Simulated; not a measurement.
## Rhombohedral A7 Bi: properties by level of theory

Reference values: lattice constant a 4.533 Å (measured, low temperature, zero-point motion not removed, hexagonal setting; as tabulated in Arnaud et al. (2016), arXiv:1602.08959); lattice parameter c 11.796 Å (measured, low temperature, zero-point motion not removed, hexagonal setting; as tabulated in Arnaud et al. (2016), arXiv:1602.08959); cohesive energy 2.18 eV/atom (measured, 0 K, copied from a table, unchecked, 0 K, 1 atm; zero-point vibration energy not added; as tabulated in Kittel's textbook).

```csv
level (code),lattice parameter a (Å),c axis length (Å),cohesive energy (eV/atom),band gap (eV)
PBEsol,4.525,11.649,?,0.00
PBE-D4,4.531,11.648,3.02,0.00
r²SCAN,4.531,?,2.28,0.00
LC-ωPBE,4.353,?,?,?
```

Problem. Some entries are withheld; supply them.

Solution. 
- PBEsol, cohesive energy (eV/atom): 2.90
- r²SCAN, c axis length (Å): 12.421
- LC-ωPBE, c axis length (Å): 13.279
- LC-ωPBE, cohesive energy (eV/atom): 1.84
- LC-ωPBE, band gap (eV): 1.63

Differences from the reference values (errors of the level alone only where the reference is corrected to a static lattice):

```
level    lattice constant a (%)  lattice parameter c (%)
-------  ----------------------  -----------------------
PBEsol                    -0.18                    -1.25
PBE-D4                    -0.04                    -1.25
r²SCAN                    -0.04                    +5.30
LC-ωPBE                   -3.97                    +12.6
```

Nearest: lattice constant a, not ranked (one source); lattice parameter c, not ranked (one source).

Computed values are for a static lattice. Levels without +SOC have no spin–orbit coupling; where heavier elements are present it shifts gaps, mostly down, and can invert bands. A gap of zero means that the bands touch or overlap; how far they overlap is not shown.  LC-ωPBE: the cell comes from a level without a dispersion term, which matters for the spacing of layers, chains or molecules. Lattice parameters and cohesive energies are for each level's own relaxed cell. Band gaps are at the measured cell for PBEsol and r²SCAN; PBE-D4 at the level's own equilibrium cell; LC-ωPBE at the level's own relaxed cell. Cutoffs and k meshes differ between the levels. The program's density-functional and Hartree–Fock values are scalar-relativistic unless marked +SOC, with PAW data made under PBE.

Caveats: the cell comes from a level without a dispersion term, which matters for the spacing of layers, chains or molecules (PBEsol, r²SCAN, LC-ωPBE). The program's density-functional and Hartree–Fock values are scalar-relativistic unless marked +SOC, with PAW data made under PBE.

Differences are worked out from the printed values.

Free atoms are spin-polarised, in the lowest state found; at levels without +SOC their spin–orbit coupling is left out.

Computed values are for the static lattice.
